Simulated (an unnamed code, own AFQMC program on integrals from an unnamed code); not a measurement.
# AlC (doublet): quantum Monte Carlo beside coupled cluster at distance Al1–C2 = 4.204 Å, 6-31G

How near does AFQMC come to the top of the ladder for AlC (doublet)?

Computed with the unnamed code, Gaussian basis, and an in-house AFQMC program on its integrals; all values are calculated. Level: 6-31G, frozen cores.

The runs, in order: Full CI; PBE (unrestricted); r2SCAN (unrestricted); PBE0 (unrestricted); B3LYP (unrestricted); CCSD(T) on UHF; wB97M-V (unrestricted); B2PLYP (unrestricted); CCSDT(Q) on UHF; CCSDTQ on UHF; Phaseless AFQMC, CISD trial on UHF; Free-projection AFQMC, first-order trial on UHF; Phaseless AFQMC, CID trial on UHF; CCSD(T) on ROHF; Full CI in the symmetry of the determinant; Full CI; Full CI (quartet); CCSDT(Q) on ROHF; Phaseless AFQMC, CISD trial on ROHF; Free-projection AFQMC, first-order trial on ROHF; Phaseless AFQMC, CID trial on ROHF.

10 further runs of the same task are left out: 2 for a known fault of the program, 8 that didn't finish.

### 1 The geometry

The geometry derives from a PBE0/def2-TZVP stationary point (not a proven minimum). One bond is set to the value named and the two fragments are kept rigid.

2 atoms, charge 0, spin multiplicity 2.

Atoms are counted from 1 here; the program's logs count them from 0.

No contacts short enough for the rule that draws bonds.

### 2 Full CI

File in.yaml:

```yaml
crystal:
  periodic: [false, false, false]
  atoms:
    - {symbol: Al, position_ang: [0.000000, 0.000000, 0.000000]}
    - {symbol: C, position_ang: [0.000000, 0.000000, 4.204000]}
basis:
  gaussian: {orbitals: 6-31G}
magnetization: {spin_polarized: false, initial_magnetization: 1}
correlation: {method: fci, electrons: outside_noble_gas}
```

On the command line:

```bash
$ dft run in.yaml --threads 1 --pin off --events-out ev --progress --plain --max-ram 24576MiB --backend cuda --devices 0, --max-vram 18GiB
```

Standard output, cut to the lines that bear on the results:

```text
Functional definition: HF
  name "HF"
  cite "Fock, Z. Phys. 61, 126 (1930) doi:10.1007/BF01340294"
  parent pbe
[...]
440 factors; integrals over basis functions are off by at most 3.3e-8 eV
[...]
mean field -7604.10604071 eV, -279.4457427479 hartree, gradient 1.5e-6 eV, S^2 0.750000; 20 other end points of the search recorded, 0 dependent functions left out
[...]
determinant -7604.10604071 eV, -279.4457427479 hartree, with singles and doubles -7606.60836941 eV, -279.5377016314 hartree
determinant -7604.06627212 eV, -279.4442812793 hartree, with singles and doubles -7606.55779985 eV, -279.5358432345 hartree
[...]
determinant -7603.64608197 eV, -279.4288395760 hartree, with singles and doubles -7608.22370645 eV, -279.5970641726 hartree
unrestricted determinant -7606.48303713 eV, -279.5330957551 hartree, S^2 1.7534
6 core orbitals not correlated: weight in the atoms' cores, before any rotation towards them, 1.000 or more for the frozen orbitals, at most 0.000 for the correlated occupied ones
reference -7604.10604071 eV, -279.4457427479 hartree; 4, 3 occupied and 12, 13 virtual orbitals, 440 factors
state -7608.33493719 eV, -279.6011518272 hartree
6 core orbitals not correlated: weight in the atoms' cores, before any rotation towards them, 1.000 or more for the frozen orbitals, at most 0.000 for the correlated occupied ones
state -7608.33549472 eV, -279.6011723158 hartree
Total energy: -7608.33549472 eV, -279.6011723158 hartree
```

Wall time 41 s (1 × NVIDIA H100 80GB HBM3 with 1 thread of AMD EPYC 7R13 (Zen 3), shared host); peak host memory 1.5 GiB.

From the report: 254,800 determinants, symmetry B1.

### 3 PBE (unrestricted)

File in.yaml:

```yaml
crystal:
  periodic: [false, false, false]
  atoms:
    - {symbol: Al, position_ang: [0.000000, 0.000000, 0.000000]}
    - {symbol: C, position_ang: [0.000000, 0.000000, 4.204000]}
basis:
  gaussian: {orbitals: 6-31G}
magnetization: {spin_polarized: true, initial_magnetization: 1}
hamiltonian: {xc: {name: PBE}}
output: {orbitals: {seedname: orbitals}}
```

On the command line:

```bash
$ dft run in.yaml --threads 1 --pin off --events-out ev --progress --plain --max-ram 8192MiB --backend cpu
```

Standard output, cut to the lines that bear on the results:

```text
Functional definition: PBE
  name "PBE"
  cite "Perdew, Burke & Ernzerhof, Phys. Rev. Lett. 77, 3865 (1996) doi:10.1103/PhysRevLett.77.3865"
  parent pbe
[...]
265 factors; integrals over basis functions are off by at most 1.6e-4 eV
[...]
mean field -7619.14957502 eV, -279.9985824369 hartree, gradient 1.3e-6 eV, S^2 1.732431; 27 other end points of the search recorded, 0 dependent functions left out
reference -7619.14960853 eV, -279.9985836684 hartree; 10, 9 occupied and 12, 13 virtual orbitals, 265 factors
Total energy: -7619.14960853 eV, -279.9985836684 hartree
```

Wall time 5.5 s (1 thread of AMD EPYC 7R13 (Zen 3), shared host); peak memory 1.5 GiB.

From the report: ⟨S²⟩ of the determinant 1.732 (pure doublet: 0.75). The determinant is far from a pure spin state, so its energy mixes those of several spin states (harmless only where they are near-degenerate, as at dissociation).

### 4 r2SCAN (unrestricted)

Changes to in.yaml since step 3:

```diff
@@ -8,3 +8,2 @@
 magnetization: {spin_polarized: true, initial_magnetization: 1}
-hamiltonian: {xc: {name: PBE}}
-output: {orbitals: {seedname: orbitals}}
+hamiltonian: {xc: {name: r2SCAN}}
```

Launched as before.

Standard output, cut to the lines that bear on the results:

```text
Functional definition: r2SCAN
  name "r2SCAN"
  cite "Furness, Kaplan, Ning, Perdew & Sun, J. Phys. Chem. Lett. 11, 8208 (2020) doi:10.1021/acs.jpclett.0c02405"
  cite "Furness, Kaplan, Ning, Perdew & Sun, J. Phys. Chem. Lett. 11, 9248 (2020) doi:10.1021/acs.jpclett.0c03077"
  parent r2scan
[...]
265 factors; integrals over basis functions are off by at most 1.6e-4 eV
[...]
mean field -7622.89281312 eV, -280.1361439000 hartree, gradient 4.5e-6 eV, S^2 1.753039; 17 other end points of the search recorded, 0 dependent functions left out
reference -7622.89282663 eV, -280.1361443963 hartree; 10, 9 occupied and 12, 13 virtual orbitals, 265 factors
Total energy: -7622.89282663 eV, -280.1361443963 hartree
```

Run time: 11 s. Hardware: 1 thread of AMD EPYC 7R13 (Zen 3), shared host; peak memory 1.5 GiB.

From the report: ⟨S²⟩ of the determinant 1.753 (pure doublet: 0.75). The determinant is far from a pure spin state, so its energy mixes those of several spin states (harmless only where they are near-degenerate, as at dissociation).

### 5 PBE0 (unrestricted)

Changes to in.yaml since step 4:

```diff
@@ -8,2 +8,3 @@
 magnetization: {spin_polarized: true, initial_magnetization: 1}
-hamiltonian: {xc: {name: r2SCAN}}
+hamiltonian: {xc: {name: PBE0}}
+output: {orbitals: {seedname: orbitals}}
```

The command is unchanged.

Standard output, cut to the lines that bear on the results:

```text
Functional definition: PBE0
  name "PBE0"
  cite "Adamo & Barone, J. Chem. Phys. 110, 6158 (1999) doi:10.1063/1.478522"
  cite "Perdew, Burke & Ernzerhof, Phys. Rev. Lett. 77, 3865 (1996) doi:10.1103/PhysRevLett.77.3865"
  parent pbe
[...]
265 factors; integrals over basis functions are off by at most 1.6e-4 eV
[...]
mean field -7619.92037307 eV, -280.0269087427 hartree, gradient 1.8e-6 eV, S^2 1.751584; 10 other end points of the search recorded, 0 dependent functions left out
reference -7619.92039819 eV, -280.0269096659 hartree; 10, 9 occupied and 12, 13 virtual orbitals, 265 factors
Total energy: -7619.92039819 eV, -280.0269096659 hartree
```

Wall time 3.7 s (1 thread of AMD EPYC 7R13 (Zen 3), shared host); peak memory 1.5 GiB.

From the report: ⟨S²⟩ of the determinant 1.752 (pure doublet: 0.75). The determinant is far from a pure spin state, so its energy mixes those of several spin states (harmless only where they are near-degenerate, as at dissociation).

### 6 B3LYP (unrestricted)

Changes to in.yaml since step 5:

```diff
@@ -8,3 +8,2 @@
 magnetization: {spin_polarized: true, initial_magnetization: 1}
-hamiltonian: {xc: {name: PBE0}}
-output: {orbitals: {seedname: orbitals}}
+hamiltonian: {xc: {name: B3LYP}}
```

The command is unchanged.

Standard output, cut to the lines that bear on the results:

```text
Functional definition: B3LYP
  name "B3LYP"
  cite "Stephens, Devlin, Chabalowski & Frisch, J. Phys. Chem. 98, 11623 (1994) doi:10.1021/j100096a001"
  cite "Becke, Phys. Rev. A 38, 3098 (1988) doi:10.1103/PhysRevA.38.3098"
  cite "Lee, Yang & Parr, Phys. Rev. B 37, 785 (1988) doi:10.1103/PhysRevB.37.785"
  cite "Vosko, Wilk & Nusair, Can. J. Phys. 58, 1200 (1980) doi:10.1139/p80-159"
[...]
265 factors; integrals over basis functions are off by at most 1.6e-4 eV
[...]
mean field -7625.10810955 eV, -280.2175545419 hartree, gradient 1.8e-6 eV, S^2 1.751639; 10 other end points of the search recorded, 0 dependent functions left out
reference -7625.10831329 eV, -280.2175620294 hartree; 10, 9 occupied and 12, 13 virtual orbitals, 265 factors
Total energy: -7625.10831329 eV, -280.2175620294 hartree
```

It took 3 s on 1 thread of AMD EPYC 7R13 (Zen 3), shared host; peak memory 1.5 GiB.

From the report: ⟨S²⟩ of the determinant 1.752 (pure doublet: 0.75). The determinant is far from a pure spin state, so its energy mixes those of several spin states (harmless only where they are near-degenerate, as at dissociation).

### 7 CCSD(T) on UHF

Changes to in.yaml since step 6:

```diff
@@ -8,2 +8,2 @@
 magnetization: {spin_polarized: true, initial_magnetization: 1}
-hamiltonian: {xc: {name: B3LYP}}
+correlation: {method: ccsd_t, electrons: outside_noble_gas, hamiltonian_folder: ham}
```

On the command line:

```bash
$ dft run in.yaml --threads 1 --pin off --events-out ev --progress --plain --max-ram 24576MiB --backend cuda --devices 0, --max-vram 18GiB
```

Standard output, cut to the lines that bear on the results:

```text
Functional definition: HF
  name "HF"
  cite "Fock, Z. Phys. 61, 126 (1930) doi:10.1007/BF01340294"
  parent pbe
[...]
265 factors; integrals over basis functions are off by at most 1.6e-4 eV
[...]
mean field -7606.48302244 eV, -279.5330952155 hartree, gradient 4.8e-6 eV, S^2 1.753440; 37 other end points of the search recorded, 0 dependent functions left out
determinant -7606.48302244 eV, -279.5330952155 hartree, with singles and doubles -7608.31116963 eV, -279.6002783854 hartree
[...]
reference -7606.48302244 eV, -279.5330952155 hartree; 4, 3 occupied and 12, 13 virtual orbitals, 265 factors
second order -1.11447008 eV of doubles, -0.00000000 eV of singles
cycle   1  -1.82958393 eV  change    2.2e-6 eV  update   7.5e-6
[...]
cycle   3  -1.82957702 eV  change    3.6e-6 eV  update   6.3e-6
perturbative correction -0.01758542 eV, -0.0006462524 hartree
WARN: the results are in doubt because among natural orbitals the method converges to other amplitudes
Total energy: -7608.33018489 eV, -279.6009771833 hartree
In doubt: among natural orbitals the method converges to other amplitudes
```

Run time: 26 s. Hardware: 1 × NVIDIA H100 80GB HBM3 with 1 thread of AMD EPYC 7R13 (Zen 3), shared host; peak host memory 1.5 GiB.

From the report: ⟨S²⟩ of the determinant 1.753 (pure doublet: 0.75); correlation -1.8472 eV; T1 0.013; largest double amplitude 0.11. The determinant is far from a pure spin state, so its energy mixes those of several spin states (harmless only where they are near-degenerate, as at dissociation). Mind the lines of doubt at the end of the log.

This run also writes the integrals to the folder ham.

### 8 wB97M-V (unrestricted)

Changes to in.yaml since step 7:

```diff
@@ -8,2 +8,3 @@
 magnetization: {spin_polarized: true, initial_magnetization: 1}
-correlation: {method: ccsd_t, electrons: outside_noble_gas, hamiltonian_folder: ham}
+hamiltonian: {xc: {name: wB97M-V}}
+output: {orbitals: {seedname: orbitals}}
```

On the command line:

```bash
$ dft run in.yaml --threads 1 --pin off --events-out ev --progress --plain --max-ram 8192MiB --backend cpu
```

Standard output, cut to the lines that bear on the results:

```text
Functional definition: wB97M-V
  name "wB97M-V"
  cite "Mardirossian & Head-Gordon, J. Chem. Phys. 144, 214110 (2016) doi:10.1063/1.4952647"
  cite "Becke, J. Chem. Phys. 107, 8554 (1997) doi:10.1063/1.475007"
  cite "Vydrov & Van Voorhis, J. Chem. Phys. 133, 244103 (2010) doi:10.1063/1.3521275"
  # Of w^i u^j: cxij and so on, Table III.
[...]
  gx(w, u) = 1 - cx + cx01*u + cx10*w
[...]
265 factors; integrals over basis functions are off by at most 1.6e-4 eV
108 factors; integrals over basis functions are off by at most 3.4e-6 eV
[...]
mean field -7623.65104538 eV, -280.1640084216 hartree, gradient 1.6e-6 eV, S^2 1.750151; 17 other end points of the search recorded, 0 dependent functions left out
reference -7623.65107902 eV, -280.1640096577 hartree; 10, 9 occupied and 12, 13 virtual orbitals, 265 factors
Total energy: -7623.65107902 eV, -280.1640096577 hartree
```

Run time: 27 s. Hardware: 1 thread of AMD EPYC 7R13 (Zen 3), shared host; peak memory 1.5 GiB.

From the report: ⟨S²⟩ of the determinant 1.750 (pure doublet: 0.75). The determinant is far from a pure spin state, so its energy mixes those of several spin states (harmless only where they are near-degenerate, as at dissociation).

### 9 B2PLYP (unrestricted)

Changes to in.yaml since step 8:

```diff
@@ -8,3 +8,3 @@
 magnetization: {spin_polarized: true, initial_magnetization: 1}
-hamiltonian: {xc: {name: wB97M-V}}
-output: {orbitals: {seedname: orbitals}}
+hamiltonian: {xc: {name: B2PLYP}}
+correlation: {electrons: outside_noble_gas}
```

The command is unchanged.

Standard output, cut to the lines that bear on the results:

```text
Functional definition: B2PLYP
  name "B2PLYP"
  cite "Grimme, J. Chem. Phys. 124, 034108 (2006) doi:10.1063/1.2148954"
  cite "Becke, Phys. Rev. A 38, 3098 (1988) doi:10.1103/PhysRevA.38.3098"
  cite "Lee, Yang & Parr, Phys. Rev. B 37, 785 (1988) doi:10.1103/PhysRevB.37.785"
[...]
265 factors; integrals over basis functions are off by at most 1.6e-4 eV
[...]
mean field -7619.44146944 eV, -280.0093093589 hartree, gradient 2.0e-6 eV, S^2 1.752201; 10 other end points of the search recorded, 0 dependent functions left out
6 core orbitals not correlated: weight in the atoms' cores, before any rotation towards them, 1.000 or more for the frozen orbitals, at most 0.000 for the correlated occupied ones
reference -7619.44159472 eV, -280.0093139628 hartree; 4, 3 occupied and 12, 13 virtual orbitals, 265 factors
second order -1.50141590 eV of doubles, -0.00000000 eV of singles
Total energy: -7619.84697701 eV, -280.0242114873 hartree
```

Wall time 3 s (1 thread of AMD EPYC 7R13 (Zen 3), shared host); peak memory 1.5 GiB.

From the report: ⟨S²⟩ of the determinant 1.752 (pure doublet: 0.75). The determinant is far from a pure spin state, so its energy mixes those of several spin states (harmless only where they are near-degenerate, as at dissociation).

### 10 CCSDT(Q) on UHF

Changes to in.yaml since step 9:

```diff
@@ -8,3 +8,2 @@
 magnetization: {spin_polarized: true, initial_magnetization: 1}
-hamiltonian: {xc: {name: B2PLYP}}
-correlation: {electrons: outside_noble_gas}
+correlation: {method: ccsdt_q, electrons: outside_noble_gas}
```

On the command line:

```bash
$ dft run in.yaml --threads 1 --pin off --events-out ev --progress --plain --max-ram 24576MiB --backend cuda --devices 0, --max-vram 18GiB
```

Standard output, cut to the lines that bear on the results:

```text
Functional definition: HF
  name "HF"
  cite "Fock, Z. Phys. 61, 126 (1930) doi:10.1007/BF01340294"
  parent pbe
[...]
440 factors; integrals over basis functions are off by at most 3.3e-8 eV
[...]
mean field -7606.48303715 eV, -279.5330957559 hartree, gradient 2.8e-6 eV, S^2 1.753440; 37 other end points of the search recorded, 0 dependent functions left out
[...]
reference -7606.48303715 eV, -279.5330957559 hartree; 4, 3 occupied and 12, 13 virtual orbitals, 440 factors
second order -1.11448343 eV of doubles, -0.00000000 eV of singles
cycle   1  -1.52434657 eV  change   -4.1e-1 eV  update   7.1e-2
[...]
cycle 157  -1.81587514 eV  change   -8.8e-8 eV  update   4.7e-7
perturbative correction -0.00498512 eV, -0.0001831999 hartree
Total energy: -7608.30389742 eV, -279.6000111365 hartree
```

It took 34 s on 1 × NVIDIA H100 80GB HBM3 with 1 thread of AMD EPYC 7R13 (Zen 3), shared host; peak host memory 1.5 GiB.

From the report: ⟨S²⟩ of the determinant 1.753 (pure doublet: 0.75); correlation -1.8209 eV; T1 0.007; largest double amplitude 0.47. The determinant is far from a pure spin state, so its energy mixes those of several spin states (harmless only where they are near-degenerate, as at dissociation).

[end of part 1 of 3]
